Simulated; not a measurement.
We consider bcc Mo, described by HSE06 (plane waves, PAW).

Numerical settings: plane-wave cutoff 520 eV, 14×14×14 k mesh, Fermi–Dirac smearing of a width set by the program, no spin polarisation, scalar-relativistic PAW data made under PBE.

Computed at the level's own relaxed cell.

```
Mo
1.0
   -1.56819     1.56819     1.56819
    1.56819    -1.56819     1.56819
    1.56819     1.56819    -1.56819
Mo
1
Direct
  0.00000   0.00000   0.00000
```

Task: Give the elastic tensor (Voigt notation, GPa, ions relaxed, in the Cartesian axes of the cell as printed).

Result: 
```
  514.2   180.7   180.7     0.0     0.0     0.0
  180.7   514.2   180.7     0.0     0.0     0.0
  180.7   180.7   514.2     0.0     0.0     0.0
    0.0     0.0     0.0   116.1     0.0     0.0
    0.0     0.0     0.0     0.0   116.1     0.0
    0.0     0.0     0.0     0.0     0.0   116.1
```

Measured, for comparison: elastic constant C11 478 GPa, elastic constant C12 160 GPa, elastic constant C44 112 GPa (0 K, 300 K values taken to 0 K by the source's computed thermal shift; zero-point effects included; as tabulated in Gong and Corso (2024), arXiv:2406.16634). Computed (rounded) less measured: elastic constant C11 +8 %, elastic constant C12 +13 %, elastic constant C44 +4 %.

Note: hybrids on metals are sensitive to the k mesh; shear constants of such metals converge slowly with the k mesh.
